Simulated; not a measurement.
**AlN₂ (quartet): PBE, BLYP, r2SCAN, B97M-V, PBE0, B3LYP over vertical spin and charge gaps, def2-QZVPP**

Aim: run AlN₂ (quartet) with these functionals over vertical spin and charge gaps, and hold them against the top wave-function level at the same points.

The runs use an electronic-structure code, Gaussian basis; def2-QZVPP, all electrons in the functionals.

To be run: PBE, BLYP, r2SCAN, B97M-V, PBE0, B3LYP, at charge 0, quartet; charge 0, doublet; charge 0, sextet; charge 1, triplet; charge 1, quintet.

### 1 The system

The geometry is a PBE0/def2-TZVP stationary point (not a proven minimum).

3 atoms, charge 0, spin multiplicity 4.

Atoms are counted from 1 here; the program's logs count them from 0.

Bond lengths: N1–Al2 1.795 Å, Al2–N3 1.795 Å. Angles: N1–Al2–N3 180.0°.

As a file:

```xyz
3

N     0.00000    0.00000    1.79530
Al    0.00000    0.00000    0.00000
N     0.00000    0.00000   -1.79530
```

No dispersion term is added; B97M-V holds VV10 nonlocal correlation. B3LYP takes the VWN-RPA correlation.

The geometry shown and the zero of energy belong to the point charge 0, quartet. The yardstick, UCCSD(T), and other wave-function levels (R restricted, U unrestricted, valence and pair active spaces) come from earlier runs.

### 2 PBE, charge 0, quartet

The input, in.yaml:

```yaml
crystal:
  periodic: [false, false, false]
  atoms:
    - {symbol: N, position_ang: [0.000000, 0.000000, 1.795300]}
    - {symbol: Al, position_ang: [0.000000, 0.000000, 0.000000]}
    - {symbol: N, position_ang: [0.000000, 0.000000, -1.795300]}
basis:
  gaussian: {orbitals: "def2-QZVPP.json"}
magnetization: {spin_polarized: true, initial_magnetization: 3}
hamiltonian: {xc: {name: PBE}}
output: {orbitals: {seedname: orbitals}}
```

Command:

```sh
$ dft run in.yaml --threads 1 --pin off --events-out ev --progress --plain --max-ram 2393MiB
```

The log of the run, cut to the lines that bear on the results:

```text
Functional definition: PBE
  name "PBE"
  cite "Perdew, Burke & Ernzerhof, Phys. Rev. Lett. 77, 3865 (1996) doi:10.1103/PhysRevLett.77.3865"
  parent pbe
[...]
688 factors; their error is unknown
[...]
mean field -9565.05135734 eV, -351.5091539575 hartree, gradient 1.9e-5 eV, S^2 3.789884; 13 other end points of the search recorded, 0 dependent functions left out
reference -9565.05140320 eV, -351.5091556429 hartree; 15, 12 occupied and 169, 172 virtual orbitals, 688 factors
Total energy: -9565.05140320 eV, -351.5091556429 hartree
```

It took 23 s on 1 thread of Arm Neoverse V2, shared host; peak memory 0.39 GiB.

From the report: ⟨S²⟩ of the determinant 3.790 (pure quartet: 3.75).

### 3 PBE, charge 0, doublet

Changes to in.yaml since step 2:

```diff
@@ -8,3 +8,3 @@
   gaussian: {orbitals: "def2-QZVPP.json"}
-magnetization: {spin_polarized: true, initial_magnetization: 3}
+magnetization: {spin_polarized: true, initial_magnetization: 1}
 hamiltonian: {xc: {name: PBE}}
```

Launched as before.

The log of the run, cut to the lines that bear on the results:

```text
Functional definition: PBE
  name "PBE"
  cite "Perdew, Burke & Ernzerhof, Phys. Rev. Lett. 77, 3865 (1996) doi:10.1103/PhysRevLett.77.3865"
  parent pbe
[...]
688 factors; their error is unknown
[...]
mean field -9564.88484398 eV, -351.5030347046 hartree, gradient 1.5e-6 eV, S^2 1.725161; 24 other end points of the search recorded, 0 dependent functions left out
reference -9564.88488943 eV, -351.5030363749 hartree; 14, 13 occupied and 170, 171 virtual orbitals, 688 factors
Total energy: -9564.88488943 eV, -351.5030363749 hartree
```

Wall time 68 s (1 thread of Arm Neoverse V2, shared host); peak memory 0.42 GiB.

From the report: ⟨S²⟩ of the determinant 1.725 (pure doublet: 0.75). The determinant is far from a pure spin state, so its energy mixes those of several spin states (harmless only where they are near-degenerate, as at dissociation).

From charge 0, quartet: +16.1 kJ/mol.

### 4 PBE, charge 0, sextet

Changes to in.yaml since step 3:

```diff
@@ -8,3 +8,3 @@
   gaussian: {orbitals: "def2-QZVPP.json"}
-magnetization: {spin_polarized: true, initial_magnetization: 1}
+magnetization: {spin_polarized: true, initial_magnetization: 5}
 hamiltonian: {xc: {name: PBE}}
```

Launched as before.

The log of the run, cut to the lines that bear on the results:

```text
Functional definition: PBE
  name "PBE"
  cite "Perdew, Burke & Ernzerhof, Phys. Rev. Lett. 77, 3865 (1996) doi:10.1103/PhysRevLett.77.3865"
  parent pbe
[...]
688 factors; their error is unknown
[...]
mean field -9562.71008036 eV, -351.4231136156 hartree, gradient 6.4e-6 eV, S^2 8.756280; 6 other end points of the search recorded, 0 dependent functions left out
reference -9562.71012058 eV, -351.4231150936 hartree; 16, 11 occupied and 168, 173 virtual orbitals, 688 factors
Total energy: -9562.71012058 eV, -351.4231150936 hartree
```

Wall time 11 s (1 thread of Arm Neoverse V2, shared host); peak memory 0.35 GiB.

From the report: ⟨S²⟩ of the determinant 8.756 (pure sextet: 8.75).

From charge 0, quartet: +225.9 kJ/mol.

### 5 PBE, charge 1, triplet

Changes to in.yaml since step 4:

```diff
@@ -8,3 +8,4 @@
   gaussian: {orbitals: "def2-QZVPP.json"}
-magnetization: {spin_polarized: true, initial_magnetization: 5}
+total_charge: 1
+magnetization: {spin_polarized: true, initial_magnetization: 2}
 hamiltonian: {xc: {name: PBE}}
```

Same command.

The log of the run, cut to the lines that bear on the results:

```text
Functional definition: PBE
  name "PBE"
  cite "Perdew, Burke & Ernzerhof, Phys. Rev. Lett. 77, 3865 (1996) doi:10.1103/PhysRevLett.77.3865"
  parent pbe
[...]
688 factors; their error is unknown
[...]
mean field -9555.38971622 eV, -351.1540951953 hartree, gradient 9.3e-6 eV, S^2 2.980845; 21 other end points of the search recorded, 0 dependent functions left out
reference -9555.38975474 eV, -351.1540966108 hartree; 14, 12 occupied and 170, 172 virtual orbitals, 688 factors
Total energy: -9555.38975474 eV, -351.1540966108 hartree
```

Run time: 48 s. Hardware: 1 thread of Arm Neoverse V2, shared host; peak memory 0.4 GiB.

From the report: ⟨S²⟩ of the determinant 2.981 (pure triplet: 2.00). The determinant is far from a pure spin state, so its energy mixes those of several spin states (harmless only where they are near-degenerate, as at dissociation).

From charge 0, quartet: +932.2 kJ/mol.

### 6 PBE, charge 1, quintet

Changes to in.yaml since step 5:

```diff
@@ -9,3 +9,3 @@
 total_charge: 1
-magnetization: {spin_polarized: true, initial_magnetization: 2}
+magnetization: {spin_polarized: true, initial_magnetization: 4}
 hamiltonian: {xc: {name: PBE}}
```

Same command.

The log of the run, cut to the lines that bear on the results:

```text
Functional definition: PBE
  name "PBE"
  cite "Perdew, Burke & Ernzerhof, Phys. Rev. Lett. 77, 3865 (1996) doi:10.1103/PhysRevLett.77.3865"
  parent pbe
[...]
688 factors; their error is unknown
[...]
mean field -9555.83439897 eV, -351.1704369851 hartree, gradient 3.0e-5 eV, S^2 6.006575; 6 other end points of the search recorded, 0 dependent functions left out
reference -9555.83443832 eV, -351.1704384311 hartree; 15, 11 occupied and 169, 173 virtual orbitals, 688 factors
Total energy: -9555.83443832 eV, -351.1704384311 hartree
```

Wall time 10 s (1 thread of Arm Neoverse V2, shared host); peak memory 0.35 GiB.

From the report: ⟨S²⟩ of the determinant 6.007 (pure quintet: 6.00).

From charge 0, quartet: +889.3 kJ/mol.

### 7 BLYP, charge 0, quartet

The input, in.yaml:

```yaml
crystal:
  periodic: [false, false, false]
  atoms:
    - {symbol: N, position_ang: [0.000000, 0.000000, 1.795300]}
    - {symbol: Al, position_ang: [0.000000, 0.000000, 0.000000]}
    - {symbol: N, position_ang: [0.000000, 0.000000, -1.795300]}
basis:
  gaussian: {orbitals: "def2-QZVPP.json"}
magnetization: {spin_polarized: true, initial_magnetization: 3}
hamiltonian: {xc: {name: BLYP}}
```

Same command.

The log of the run, cut to the lines that bear on the results:

```text
Functional definition: BLYP
  name "BLYP"
  cite "Becke, Phys. Rev. A 38, 3098 (1988) doi:10.1103/PhysRevA.38.3098"
  cite "Lee, Yang & Parr, Phys. Rev. B 37, 785 (1988) doi:10.1103/PhysRevB.37.785"
[...]
688 factors; their error is unknown
[...]
mean field -9572.12994678 eV, -351.7692873214 hartree, gradient 1.2e-5 eV, S^2 3.787590; 13 other end points of the search recorded, 0 dependent functions left out
reference -9572.13024693 eV, -351.7692983516 hartree; 15, 12 occupied and 169, 172 virtual orbitals, 688 factors
Total energy: -9572.13024693 eV, -351.7692983516 hartree
```

Run time: 26 s. Hardware: 1 thread of Arm Neoverse V2, shared host; peak memory 0.39 GiB.

From the report: ⟨S²⟩ of the determinant 3.788 (pure quartet: 3.75).

### 8 BLYP, charge 0, doublet

Changes to in.yaml since step 7:

```diff
@@ -8,3 +8,3 @@
   gaussian: {orbitals: "def2-QZVPP.json"}
-magnetization: {spin_polarized: true, initial_magnetization: 3}
+magnetization: {spin_polarized: true, initial_magnetization: 1}
 hamiltonian: {xc: {name: BLYP}}
```

Launched as before.

The log of the run, cut to the lines that bear on the results:

```text
Functional definition: BLYP
  name "BLYP"
  cite "Becke, Phys. Rev. A 38, 3098 (1988) doi:10.1103/PhysRevA.38.3098"
  cite "Lee, Yang & Parr, Phys. Rev. B 37, 785 (1988) doi:10.1103/PhysRevB.37.785"
[...]
688 factors; their error is unknown
[...]
mean field -9571.98228913 eV, -351.7638610028 hartree, gradient 3.3e-6 eV, S^2 1.715536; 29 other end points of the search recorded, 0 dependent functions left out
reference -9571.98258745 eV, -351.7638719660 hartree; 14, 13 occupied and 170, 171 virtual orbitals, 688 factors
Total energy: -9571.98258745 eV, -351.7638719660 hartree
```

It took 72 s on 1 thread of Arm Neoverse V2, shared host; peak memory 0.43 GiB.

From the report: ⟨S²⟩ of the determinant 1.716 (pure doublet: 0.75). The determinant is far from a pure spin state, so its energy mixes those of several spin states (harmless only where they are near-degenerate, as at dissociation).

From charge 0, quartet: +14.2 kJ/mol.

### 9 BLYP, charge 0, sextet

Changes to in.yaml since step 8:

```diff
@@ -8,3 +8,3 @@
   gaussian: {orbitals: "def2-QZVPP.json"}
-magnetization: {spin_polarized: true, initial_magnetization: 1}
+magnetization: {spin_polarized: true, initial_magnetization: 5}
 hamiltonian: {xc: {name: BLYP}}
```

Same command.

The log of the run, cut to the lines that bear on the results:

```text
Functional definition: BLYP
  name "BLYP"
  cite "Becke, Phys. Rev. A 38, 3098 (1988) doi:10.1103/PhysRevA.38.3098"
  cite "Lee, Yang & Parr, Phys. Rev. B 37, 785 (1988) doi:10.1103/PhysRevB.37.785"
[...]
688 factors; their error is unknown
[...]
mean field -9569.66574658 eV, -351.6787296345 hartree, gradient 5.2e-6 eV, S^2 8.756618; 6 other end points of the search recorded, 0 dependent functions left out
reference -9569.66602660 eV, -351.6787399250 hartree; 16, 11 occupied and 168, 173 virtual orbitals, 688 factors
Total energy: -9569.66602660 eV, -351.6787399250 hartree
```

Wall time 13 s (1 thread of Arm Neoverse V2, shared host); peak memory 0.35 GiB.

From the report: ⟨S²⟩ of the determinant 8.757 (pure sextet: 8.75).

From charge 0, quartet: +237.8 kJ/mol.

### 10 BLYP, charge 1, triplet

Changes to in.yaml since step 9:

```diff
@@ -8,3 +8,4 @@
   gaussian: {orbitals: "def2-QZVPP.json"}
-magnetization: {spin_polarized: true, initial_magnetization: 5}
+total_charge: 1
+magnetization: {spin_polarized: true, initial_magnetization: 2}
 hamiltonian: {xc: {name: BLYP}}
```

Same command.

The log of the run, cut to the lines that bear on the results:

```text
Functional definition: BLYP
  name "BLYP"
  cite "Becke, Phys. Rev. A 38, 3098 (1988) doi:10.1103/PhysRevA.38.3098"
  cite "Lee, Yang & Parr, Phys. Rev. B 37, 785 (1988) doi:10.1103/PhysRevB.37.785"
[...]
688 factors; their error is unknown
[...]
mean field -9562.54742032 eV, -351.4171359694 hartree, gradient 8.2e-6 eV, S^2 2.974605; 19 other end points of the search recorded, 0 dependent functions left out
reference -9562.54772146 eV, -351.4171470359 hartree; 14, 12 occupied and 170, 172 virtual orbitals, 688 factors
Total energy: -9562.54772146 eV, -351.4171470359 hartree
```

Run time: 65 s. Hardware: 1 thread of Arm Neoverse V2, shared host; peak memory 0.4 GiB.

From the report: ⟨S²⟩ of the determinant 2.975 (pure triplet: 2.00). The determinant is far from a pure spin state, so its energy mixes those of several spin states (harmless only where they are near-degenerate, as at dissociation).

From charge 0, quartet: +924.6 kJ/mol.

### 11 BLYP, charge 1, quintet

Changes to in.yaml since step 10:

```diff
@@ -9,3 +9,3 @@
 total_charge: 1
-magnetization: {spin_polarized: true, initial_magnetization: 2}
+magnetization: {spin_polarized: true, initial_magnetization: 4}
 hamiltonian: {xc: {name: BLYP}}
```

The command is unchanged.

The log of the run, cut to the lines that bear on the results:

```text
Functional definition: BLYP
  name "BLYP"
  cite "Becke, Phys. Rev. A 38, 3098 (1988) doi:10.1103/PhysRevA.38.3098"
  cite "Lee, Yang & Parr, Phys. Rev. B 37, 785 (1988) doi:10.1103/PhysRevB.37.785"
[...]
688 factors; their error is unknown
[...]
mean field -9562.93195045 eV, -351.4312671910 hartree, gradient 2.3e-5 eV, S^2 6.006886; 6 other end points of the search recorded, 0 dependent functions left out
reference -9562.93225374 eV, -351.4312783366 hartree; 15, 11 occupied and 169, 173 virtual orbitals, 688 factors
Total energy: -9562.93225374 eV, -351.4312783366 hartree
```

Wall time 11 s (1 thread of Arm Neoverse V2, shared host); peak memory 0.35 GiB.

From the report: ⟨S²⟩ of the determinant 6.007 (pure quintet: 6.00).

From charge 0, quartet: +887.5 kJ/mol.

### 12 r2SCAN, charge 0, quartet

Changes to in.yaml since step 11:

```diff
@@ -8,4 +8,3 @@
   gaussian: {orbitals: "def2-QZVPP.json"}
-total_charge: 1
-magnetization: {spin_polarized: true, initial_magnetization: 4}
-hamiltonian: {xc: {name: BLYP}}
+magnetization: {spin_polarized: true, initial_magnetization: 3}
+hamiltonian: {xc: {name: r2SCAN}}
```

The command is unchanged.

The log of the run, cut to the lines that bear on the results:

```text
Functional definition: r2SCAN
  name "r2SCAN"
  cite "Furness, Kaplan, Ning, Perdew & Sun, J. Phys. Chem. Lett. 11, 8208 (2020) doi:10.1021/acs.jpclett.0c02405"
  cite "Furness, Kaplan, Ning, Perdew & Sun, J. Phys. Chem. Lett. 11, 9248 (2020) doi:10.1021/acs.jpclett.0c03077"
  parent r2scan
[...]
688 factors; their error is unknown
[...]
mean field -9569.75502587 eV, -351.6820105879 hartree, gradient 3.4e-6 eV, S^2 3.847124; 16 other end points of the search recorded, 0 dependent functions left out
reference -9569.75504528 eV, -351.6820113011 hartree; 15, 12 occupied and 169, 172 virtual orbitals, 688 factors
Total energy: -9569.75504528 eV, -351.6820113011 hartree
```

Run time: 75 s. Hardware: 1 thread of Arm Neoverse V2, shared host; peak memory 0.46 GiB.

From the report: ⟨S²⟩ of the determinant 3.847 (pure quartet: 3.75).

### 13 r2SCAN, charge 0, doublet

Changes to in.yaml since step 12:

```diff
@@ -8,3 +8,3 @@
   gaussian: {orbitals: "def2-QZVPP.json"}
-magnetization: {spin_polarized: true, initial_magnetization: 3}
+magnetization: {spin_polarized: true, initial_magnetization: 1}
 hamiltonian: {xc: {name: r2SCAN}}
```

Launched as before.

The log of the run, cut to the lines that bear on the results:

```text
Functional definition: r2SCAN
  name "r2SCAN"
  cite "Furness, Kaplan, Ning, Perdew & Sun, J. Phys. Chem. Lett. 11, 8208 (2020) doi:10.1021/acs.jpclett.0c02405"
  cite "Furness, Kaplan, Ning, Perdew & Sun, J. Phys. Chem. Lett. 11, 9248 (2020) doi:10.1021/acs.jpclett.0c03077"
  parent r2scan
[...]
688 factors; their error is unknown
[...]
mean field -9569.55401192 eV, -351.6746234612 hartree, gradient 9.0e-6 eV, S^2 1.786887; 15 other end points of the search recorded, 0 dependent functions left out
reference -9569.55403114 eV, -351.6746241676 hartree; 14, 13 occupied and 170, 171 virtual orbitals, 688 factors
Total energy: -9569.55403114 eV, -351.6746241676 hartree
```

Run time: 99 s. Hardware: 1 thread of Arm Neoverse V2, shared host; peak memory 0.47 GiB.

From the report: ⟨S²⟩ of the determinant 1.787 (pure doublet: 0.75). The determinant is far from a pure spin state, so its energy mixes those of several spin states (harmless only where they are near-degenerate, as at dissociation).

From charge 0, quartet: +19.4 kJ/mol.

### 14 r2SCAN, charge 0, sextet

Changes to in.yaml since step 13:

```diff
@@ -8,3 +8,3 @@
   gaussian: {orbitals: "def2-QZVPP.json"}
-magnetization: {spin_polarized: true, initial_magnetization: 1}
+magnetization: {spin_polarized: true, initial_magnetization: 5}
 hamiltonian: {xc: {name: r2SCAN}}
```

Same command.

The log of the run, cut to the lines that bear on the results:

```text
Functional definition: r2SCAN
  name "r2SCAN"
  cite "Furness, Kaplan, Ning, Perdew & Sun, J. Phys. Chem. Lett. 11, 8208 (2020) doi:10.1021/acs.jpclett.0c02405"
  cite "Furness, Kaplan, Ning, Perdew & Sun, J. Phys. Chem. Lett. 11, 9248 (2020) doi:10.1021/acs.jpclett.0c03077"
  parent r2scan
[...]
688 factors; their error is unknown
[...]
mean field -9567.62863452 eV, -351.6038671469 hartree, gradient 9.5e-6 eV, S^2 8.763198; 7 other end points of the search recorded, 0 dependent functions left out
reference -9567.62865036 eV, -351.6038677290 hartree; 16, 11 occupied and 168, 173 virtual orbitals, 688 factors
Total energy: -9567.62865036 eV, -351.6038677290 hartree
```

Wall time 42 s (1 thread of Arm Neoverse V2, shared host); peak memory 0.44 GiB.

From the report: ⟨S²⟩ of the determinant 8.763 (pure sextet: 8.75).

From charge 0, quartet: +205.2 kJ/mol.

### 15 r2SCAN, charge 1, triplet

Changes to in.yaml since step 14:

```diff
@@ -8,3 +8,4 @@
   gaussian: {orbitals: "def2-QZVPP.json"}
-magnetization: {spin_polarized: true, initial_magnetization: 5}
+total_charge: 1
+magnetization: {spin_polarized: true, initial_magnetization: 2}
 hamiltonian: {xc: {name: r2SCAN}}
```

The command is unchanged.

The log of the run, cut to the lines that bear on the results:

```text
Functional definition: r2SCAN
  name "r2SCAN"
  cite "Furness, Kaplan, Ning, Perdew & Sun, J. Phys. Chem. Lett. 11, 8208 (2020) doi:10.1021/acs.jpclett.0c02405"
  cite "Furness, Kaplan, Ning, Perdew & Sun, J. Phys. Chem. Lett. 11, 9248 (2020) doi:10.1021/acs.jpclett.0c03077"
  parent r2scan
[...]
688 factors; their error is unknown
[...]
mean field -9560.38979593 eV, -351.3378447353 hartree, gradient 2.9e-5 eV, S^2 3.001603; 14 other end points of the search recorded, 0 dependent functions left out
reference -9560.38980819 eV, -351.3378451861 hartree; 14, 12 occupied and 170, 172 virtual orbitals, 688 factors
Total energy: -9560.38980819 eV, -351.3378451861 hartree
```

Wall time 1.9 min (1 thread of Arm Neoverse V2, shared host); peak memory 0.47 GiB.

From the report: ⟨S²⟩ of the determinant 3.002 (pure triplet: 2.00). The determinant is far from a pure spin state, so its energy mixes those of several spin states (harmless only where they are near-degenerate, as at dissociation).

From charge 0, quartet: +903.6 kJ/mol.

### 16 r2SCAN, charge 1, quintet

Changes to in.yaml since step 15:

```diff
@@ -9,3 +9,3 @@
 total_charge: 1
-magnetization: {spin_polarized: true, initial_magnetization: 2}
+magnetization: {spin_polarized: true, initial_magnetization: 4}
 hamiltonian: {xc: {name: r2SCAN}}
```

Same command.

The log of the run, cut to the lines that bear on the results:

```text
Functional definition: r2SCAN
  name "r2SCAN"
  cite "Furness, Kaplan, Ning, Perdew & Sun, J. Phys. Chem. Lett. 11, 8208 (2020) doi:10.1021/acs.jpclett.0c02405"
  cite "Furness, Kaplan, Ning, Perdew & Sun, J. Phys. Chem. Lett. 11, 9248 (2020) doi:10.1021/acs.jpclett.0c03077"
  parent r2scan
[...]
688 factors; their error is unknown
[...]
mean field -9560.76355320 eV, -351.3515800618 hartree, gradient 3.4e-5 eV, S^2 6.011995; 6 other end points of the search recorded, 0 dependent functions left out
reference -9560.76356554 eV, -351.3515805151 hartree; 15, 11 occupied and 169, 173 virtual orbitals, 688 factors
Total energy: -9560.76356554 eV, -351.3515805151 hartree
```

It took 35 s on 1 thread of Arm Neoverse V2, shared host; peak memory 0.39 GiB.

From the report: ⟨S²⟩ of the determinant 6.012 (pure quintet: 6.00).

From charge 0, quartet: +867.5 kJ/mol.

### 17 B97M-V, charge 0, quartet

Changes to in.yaml since step 16:

```diff
@@ -8,4 +8,3 @@
   gaussian: {orbitals: "def2-QZVPP.json"}
-total_charge: 1
-magnetization: {spin_polarized: true, initial_magnetization: 4}
-hamiltonian: {xc: {name: r2SCAN}}
+magnetization: {spin_polarized: true, initial_magnetization: 3}
+hamiltonian: {xc: {name: B97M-V}}
```

The command is unchanged.

The log of the run, cut to the lines that bear on the results:

```text
Functional definition: B97M-V
  name "B97M-V"
  cite "Mardirossian & Head-Gordon, J. Chem. Phys. 142, 074111 (2015) doi:10.1063/1.4907719"
  cite "Becke, J. Chem. Phys. 107, 8554 (1997) doi:10.1063/1.475007"
  cite "Vydrov & Van Voorhis, J. Chem. Phys. 133, 244103 (2010) doi:10.1063/1.3521275"
  # Of w^i u^j: cxij and so on, Table III.
[...]
  gx(w, u) = cx00 + cx01*u + cx02*u^2 + (cx10 + cx11*u)*w
[...]
  gos(w, u) = cos00 + cos01*u + cos03*u^3 + cos10*w + cos32*w^3*u^2
[...]
      + integral(e_c_pw_mod_opposite_spin*gos(b97_w_opposite, b97_u_opposite)) + vv10(b, c)
688 factors; their error is unknown
[...]
mean field -9569.79885789 eV, -351.6836213847 hartree, gradient 3.9e-5 eV, S^2 3.825937; 19 other end points of the search recorded, 0 dependent functions left out
reference -9569.79892728 eV, -351.6836239350 hartree; 15, 12 occupied and 169, 172 virtual orbitals, 688 factors
Total energy: -9569.79892728 eV, -351.6836239350 hartree
```

Wall time 91 s (1 thread of Arm Neoverse V2, shared host); peak memory 0.51 GiB.

From the report: ⟨S²⟩ of the determinant 3.826 (pure quartet: 3.75).

(Part 1 of 2 ends here.)
